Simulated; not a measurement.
# B2H2 (triplet): correlated methods under varied settings at distance B1–B2 = 1.431 Å

What do other methods and options give for B2H2 (triplet) at this geometry, and how long do they take?

The runs use an electronic-structure code, Gaussian basis; the settings change from run to run.

11 further runs of the same task are left out: 10 that didn't finish, 1 set aside as unsound or not needed.

**1. What is computed**

The geometry derives from a PBE0/def2-TZVP stationary point (not a proven minimum). One bond is set to the value named and the two fragments are kept rigid.

4 atoms, charge 0, spin multiplicity 3.

Atoms are counted from 1 here; the program's logs count them from 0.

Bond lengths: B1–B2 1.431 Å, B1–H3 1.197 Å, B1–H4 1.197 Å. Angles: B2–B1–H3 118.9°, B2–B1–H4 118.9°, H3–B1–H4 122.2°.

Coordinates:

```csv
atom,x (Å),y (Å),z (Å)
B1,0.0000,0.0000,0.6052
B2,0.0000,0.0000,-0.8258
H3,0.0000,1.0479,1.1835
H4,0.0000,-1.0479,1.1835
```

**2. BCCD on UHF/6-31G**

Contents of in.yaml:

```yaml
crystal:
  periodic: [false, false, false]
  atoms:
    - {symbol: B, position_ang: [0.000000, 0.000000, 0.605157]}
    - {symbol: B, position_ang: [0.000000, 0.000000, -0.825843]}
    - {symbol: H, position_ang: [0.000000, 1.047868, 1.183519]}
    - {symbol: H, position_ang: [0.000000, -1.047868, 1.183519]}
basis:
  gaussian: {orbitals: 6-31G}
magnetization: {spin_polarized: true, initial_magnetization: 2}
correlation: {method: bccd, electrons: outside_noble_gas}
scf: {omitted_lower_state_checks: [cluster_reference]}
```

Command:

```
$ dft run in.yaml --threads 1 --pin off --events-out ev --progress --plain --max-ram 2393MiB
```

Output:

```text
Functional definition: HF
  name "HF"
  cite "Fock, Z. Phys. 61, 126 (1930) doi:10.1007/BF01340294"
  parent pbe
  exchange = exact_x
  correlation = 0
these checks for a lower state are left out or cut short: cluster_reference
316 factors; integrals over basis functions are off by at most 2.6e-4 eV
mean field evaluation 1: about -1368.6855 eV, gradient 1.0e1 eV
mean field evaluation 2: about -1368.6898 eV, gradient 1.0e1 eV
mean field evaluation 4: about -1369.9816 eV, gradient 2.0e0 eV
mean field evaluation 8: about -1370.1667 eV, gradient 5.4e-2 eV
mean field -1370.16673888 eV, -50.3526989215 hartree, gradient 1.2e-6 eV, S^2 2.004244; 0 other end points of the search recorded, 0 dependent functions left out
2 core orbitals not correlated: weight in the atoms' cores, before any rotation towards them, 1.000 or more for the frozen orbitals, at most 0.000 for the correlated occupied ones
reference -1370.16673888 eV, -50.3526989215 hartree; 5, 3 occupied and 15, 17 virtual orbitals, 316 factors
second order -2.01884507 eV of doubles, -0.00000000 eV of singles
cycle   1  -2.44248769 eV  change   -4.2e-1 eV  update   5.9e-2
cycle   2  -2.65100833 eV  change   -2.1e-1 eV  update   3.1e-2
cycle   3  -2.68318324 eV  change   -3.2e-2 eV  update   1.6e-2
cycle   4  -2.68081481 eV  change    2.4e-3 eV  update   6.5e-3
cycle   5  -2.68005204 eV  change    7.6e-4 eV  update   2.4e-3
cycle   6  -2.67982930 eV  change    2.2e-4 eV  update   6.8e-4
cycle   7  -2.68013168 eV  change   -3.0e-4 eV  update   2.2e-4
cycle   8  -2.68017823 eV  change   -4.7e-5 eV  update   7.4e-5
cycle   9  -2.68018457 eV  change   -6.3e-6 eV  update   2.8e-5
cycle  10  -2.68019728 eV  change   -1.3e-5 eV  update   8.5e-6
cycle  11  -2.68019702 eV  change    2.6e-7 eV  update   2.8e-6
Total energy: -1372.84693590 eV, -50.4511943454 hartree
Checks for a lower state left out: cluster_reference
```

It took 0.39 s on 1 thread of Arm Neoverse V1, shared host.

From the report: ⟨S²⟩ of the determinant 2.004 (pure triplet: 2.00); correlation -2.6802 eV; largest double amplitude 0.06.

**3. MP2 on ROHF/6-31G**

Contents of in.yaml:

```yaml
crystal:
  periodic: [false, false, false]
  atoms:
    - {symbol: B, position_ang: [0.000000, 0.000000, 0.605157]}
    - {symbol: B, position_ang: [0.000000, 0.000000, -0.825843]}
    - {symbol: H, position_ang: [0.000000, 1.047868, 1.183519]}
    - {symbol: H, position_ang: [0.000000, -1.047868, 1.183519]}
basis:
  gaussian: {orbitals: 6-31G, point_charges: [{charge: -1.00, position_ang: [4.851, 0.277, -0.677]}]}
magnetization: {spin_polarized: false, initial_magnetization: 2}
correlation: {method: mp2, electrons: outside_noble_gas}
```

Same command.

Output:

```text
Functional definition: HF
  name "HF"
  cite "Fock, Z. Phys. 61, 126 (1930) doi:10.1007/BF01340294"
  parent pbe
  exchange = exact_x
  correlation = 0
316 factors; integrals over basis functions are off by at most 2.6e-4 eV
mean field evaluation 1: about -1368.7206 eV, gradient 1.1e1 eV
mean field evaluation 2: about -1368.7243 eV, gradient 1.1e1 eV
mean field evaluation 4: about -1370.0773 eV, gradient 1.9e0 eV
mean field evaluation 8: about -1370.1870 eV, gradient 8.9e-2 eV
mean field -1370.18705790 eV, -50.3534456315 hartree, gradient 2.3e-6 eV, S^2 2.000000; 0 other end points of the search recorded, 0 dependent functions left out
mean field evaluation 16: about -1370.0237 eV, gradient 2.0e0 eV
2 core orbitals not correlated: weight in the atoms' cores, before any rotation towards them, 1.000 or more for the frozen orbitals, at most 0.000 for the correlated occupied ones
reference -1370.18705790 eV, -50.3534456315 hartree; 5, 3 occupied and 15, 17 virtual orbitals, 316 factors
second order -2.01524179 eV of doubles, -0.01064509 eV of singles
Total energy: -1372.21294478 eV, -50.4278956012 hartree
```

It took 0.12 s on 1 thread of Arm Neoverse V1, shared host.

**4. NEVPT4(SD)(2,7)/6-31G**

Changes to in.yaml since step 3:

```diff
@@ -8,4 +8,5 @@
 basis:
-  gaussian: {orbitals: 6-31G, point_charges: [{charge: -1.00, position_ang: [4.851, 0.277, -0.677]}]}
+  gaussian: {orbitals: 6-31G}
 magnetization: {spin_polarized: false, initial_magnetization: 2}
-correlation: {method: mp2, electrons: outside_noble_gas}
+hamiltonian: {pseudopotentials: {relativity: scalar}}
+correlation: {method: fic_nevpt4_sd, electrons: valence, active_space: {window: {electrons: 2, orbitals: 7}}}
```

Same command.

Output:

```text
Functional definition: HF
  name "HF"
  cite "Fock, Z. Phys. 61, 126 (1930) doi:10.1007/BF01340294"
  parent pbe
  exchange = exact_x
  correlation = 0
316 factors; integrals over basis functions are off by at most 2.6e-4 eV
mean field evaluation 1: about -1369.0504 eV, gradient 1.1e1 eV
mean field evaluation 2: about -1369.0541 eV, gradient 1.1e1 eV
mean field evaluation 4: about -1370.3924 eV, gradient 1.9e0 eV
mean field evaluation 8: about -1370.5003 eV, gradient 8.3e-2 eV
mean field -1370.50032487 eV, -50.3649579806 hartree, gradient 2.2e-6 eV, S^2 2.000000; 0 other end points of the search recorded, 0 dependent functions left out
reference -1370.50032487 eV, -50.3649579806 hartree; 7, 5 occupied and 15, 17 virtual orbitals, 316 factors
state -1370.59546544 eV, -50.3684543319 hartree
state -1370.59546544 eV, -50.3684543319 hartree; corrected -1373.14250751 eV, -50.4620564016 hartree
WARN: 1 active orbitals are nearly empty or full. The corrections depend on them more than the energy does, and are more stable in an active space without them
Total energy: -1373.14250751 eV, -50.4620564016 hartree
Relativity: scalar
```

Run time: 1.1 s. Hardware: 1 thread of Arm Neoverse V1, shared host.

From the report: 18 determinants; active occupations 1.00, 1.00, 0.00, 0.00, 0.00, 0.00, 0.00. The report marks this result as in doubt.

**5. CASSCF(4,3)/cc-pVDZ**

Contents of in.yaml:

```yaml
crystal:
  periodic: [false, false, false]
  atoms:
    - {symbol: B, position_ang: [0.000000, 0.000000, 0.605157]}
    - {symbol: B, position_ang: [0.000000, 0.000000, -0.825843]}
    - {symbol: H, position_ang: [0.000000, 1.047868, 1.183519]}
    - {symbol: H, position_ang: [0.000000, -1.047868, 1.183519]}
basis:
  gaussian: {orbitals: cc-pVDZ}
magnetization: {spin_polarized: false, initial_magnetization: 2}
correlation: {active_space: {window: {electrons: 4, orbitals: 3}}}
```

The command is unchanged.

Output:

```text
Functional definition: HF
  name "HF"
  cite "Fock, Z. Phys. 61, 126 (1930) doi:10.1007/BF01340294"
  parent pbe
  exchange = exact_x
  correlation = 0
350 factors; integrals over basis functions are off by at most 6.9e-4 eV
mean field evaluation 1: about -1369.1401 eV, gradient 1.2e1 eV
mean field evaluation 2: about -1369.1418 eV, gradient 1.2e1 eV
mean field evaluation 4: about -1370.4962 eV, gradient 2.0e0 eV
mean field evaluation 8: about -1370.6207 eV, gradient 1.0e-1 eV
mean field -1370.62081091 eV, -50.3693857607 hartree, gradient 1.2e-6 eV, S^2 2.000000; 0 other end points of the search recorded, 0 dependent functions left out
reference -1370.62081091 eV, -50.3693857607 hartree; 7, 5 occupied and 31, 33 virtual orbitals, 350 factors
state -1370.62081091 eV, -50.3693857607 hartree
Total energy: -1370.62081091 eV, -50.3693857607 hartree
```

Run time: 0.39 s. Hardware: 1 thread of Arm Neoverse V1, shared host.

From the report: 9 determinants; active occupations 2.00, 1.00, 1.00. With so small a space the active step adds no correlation: the energy is the mean field's.

**6. MP2 on ROHF/6-31G**

Changes to in.yaml since step 5:

```diff
@@ -8,4 +8,5 @@
 basis:
-  gaussian: {orbitals: cc-pVDZ}
+  gaussian: {orbitals: 6-31G}
 magnetization: {spin_polarized: false, initial_magnetization: 2}
-correlation: {active_space: {window: {electrons: 4, orbitals: 3}}}
+correlation: {method: mp2, electrons: all}
+output: {forces: true}
```

Same command.

Output (excerpt; [...] marks lines left out):

```text
Functional definition: HF
  name "HF"
  cite "Fock, Z. Phys. 61, 126 (1930) doi:10.1007/BF01340294"
  parent pbe
[...]
316 factors; integrals over basis functions are off by at most 2.6e-4 eV
[...]
mean field -1370.14605783 eV, -50.3519389068 hartree, gradient 2.2e-6 eV, S^2 2.000000; 0 other end points of the search recorded, 0 dependent functions left out
[...]
reference -1370.14605783 eV, -50.3519389068 hartree; 7, 5 occupied and 15, 17 virtual orbitals, 316 factors
second order -2.08303580 eV of doubles, -0.01073273 eV of singles
[...]
Total energy: -1372.23982636 eV, -50.4288834811 hartree
Atom 0 at     0.000000     0.000000     0.605157 Å, force    -0.000000    -0.000000     6.074108 eV/Å
Atom 1 at     0.000000     0.000000    -0.825843 Å, force     0.000000     0.000000    -6.549344 eV/Å
Atom 2 at     0.000000     1.047868     1.183519 Å, force     0.000000    -0.050484     0.237618 eV/Å
Atom 3 at     0.000000    -1.047868     1.183519 Å, force     0.000000     0.050484     0.237618 eV/Å
Dipole moment:    -0.000000     0.000000    -0.167681 e Å
```

It took 0.21 s on 1 thread of Arm Neoverse V1, shared host.

**7. CASCI(6,4)/STO-3G**

Changes to in.yaml since step 6:

```diff
@@ -8,5 +8,5 @@
 basis:
-  gaussian: {orbitals: 6-31G}
+  gaussian: {orbitals: STO-3G}
 magnetization: {spin_polarized: false, initial_magnetization: 2}
-correlation: {method: mp2, electrons: all}
+correlation: {active_space: {window: {electrons: 6, orbitals: 4}, fixed_orbitals: true}}
 output: {forces: true}
```

The command is unchanged.

Output (excerpt; [...] marks lines left out):

```text
Functional definition: HF
  name "HF"
  cite "Fock, Z. Phys. 61, 126 (1930) doi:10.1007/BF01340294"
  parent pbe
[...]
153 factors; integrals over basis functions are off by at most 1.8e-4 eV
[...]
mean field -1352.72840531 eV, -49.7118519830 hartree, gradient 1.8e-6 eV, S^2 2.000000; 0 other end points of the search recorded, 0 dependent functions left out
reference -1352.72840531 eV, -49.7118519830 hartree; 7, 5 occupied and 5, 7 virtual orbitals, 153 factors
state -1352.72840531 eV, -49.7118519830 hartree
[...]
Total energy: -1352.72840531 eV, -49.7118519830 hartree
Atom 0 at     0.000000     0.000000     0.605157 Å, force     0.000000     0.000000     6.060358 eV/Å
Atom 1 at     0.000000     0.000000    -0.825843 Å, force    -0.000000    -0.000000    -5.465178 eV/Å
Atom 2 at     0.000000     1.047868     1.183519 Å, force    -0.000000    -1.286215    -0.297590 eV/Å
Atom 3 at     0.000000    -1.047868     1.183519 Å, force     0.000000     1.286215    -0.297590 eV/Å
Dipole moment:     0.000000     0.000000    -0.303015 e Å
```

It took 0.09 s on 1 thread of Arm Neoverse V1, shared host.

From the report: 4 determinants; active occupations 2.00, 2.00, 1.00, 1.00. With so small a space the active step adds no correlation: the energy is the mean field's.

**8. MRCISD+Q(relaxed)(6,6)/6-31G**

Changes to in.yaml since step 7:

```diff
@@ -8,5 +8,6 @@
 basis:
-  gaussian: {orbitals: STO-3G}
+  gaussian: {orbitals: 6-31G}
 magnetization: {spin_polarized: false, initial_magnetization: 2}
-correlation: {active_space: {window: {electrons: 6, orbitals: 4}, fixed_orbitals: true}}
-output: {forces: true}
+correlation: {method: fic_mrcisd_q_relaxed, electrons: valence, active_space: {window: {electrons: 6, orbitals: 6}, states: [{multiplicity: 3, weights: [1, 0.5, 1]}, {multiplicity: 5, weights: [1]}], root: 0}}
+accuracy: high
+scf: {lower_state_search: light}
```

Same command.

Output (excerpt; [...] marks lines left out):

```text
Functional definition: HF
  name "HF"
  cite "Fock, Z. Phys. 61, 126 (1930) doi:10.1007/BF01340294"
  parent pbe
[...]
535 factors; integrals over basis functions are off by at most 2.7e-9 eV
[...]
mean field -1370.14609567 eV, -50.3519402977 hartree, gradient 1.6e-8 eV, S^2 2.000000; 0 other end points of the search recorded, 0 dependent functions left out
reference -1370.14609567 eV, -50.3519402977 hartree; 7, 5 occupied and 15, 17 virtual orbitals, 535 factors
state -1370.45356663 eV, -50.3632396468 hartree
state -1368.36338965 eV, -50.2864270598 hartree
state -1367.31867551 eV, -50.2480345232 hartree
contracted CI cycle   1: correlation 0.00000000 eV, 0.0000000000 hartree, residual 1.09e1 eV
contracted CI cycle   2: correlation -2.18407139 eV, -0.0802631430 hartree, residual 2.31e0 eV
contracted CI cycle   3: correlation -2.31776288 eV, -0.0851762149 hartree, residual 8.39e-1 eV
[...]
contracted CI cycle   7: correlation -2.17991932 eV, -0.0801105576 hartree, residual 2.05e-2 eV
contracted CI cycle   8: correlation -2.17992977 eV, -0.0801109415 hartree, residual 5.68e-3 eV
contracted CI cycle   9: correlation -2.17993064 eV, -0.0801109733 hartree, residual 1.63e-3 eV
contracted CI cycle  10: correlation -2.17993070 eV, -0.0801109757 hartree, residual 4.72e-4 eV
contracted CI cycle  11: correlation -2.17993071 eV, -0.0801109759 hartree, residual 2.02e-4 eV
contracted CI cycle  12: correlation -2.17993071 eV, -0.0801109759 hartree, residual 6.61e-5 eV
contracted CI cycle  13: correlation -2.17993071 eV, -0.0801109759 hartree, residual 2.13e-5 eV
contracted CI cycle  14: correlation -2.17993071 eV, -0.0801109759 hartree, residual 7.16e-6 eV
contracted CI cycle  15: correlation -2.17993071 eV, -0.0801109759 hartree, residual 2.12e-6 eV
state -1365.37678289 eV, -50.1766712855 hartree; corrected -1367.67870419 eV, -50.2612653329 hartree
Total energy: -1372.93745650 eV, -50.4545209159 hartree
```

It took 2.6 s on 1 thread of Arm Neoverse V1, shared host.

From the report: 96 determinants; active occupations (of the averaged states) 1.99, 1.67, 0.85, 0.75, 0.72, 0.02.

[end of part 1 of 2]
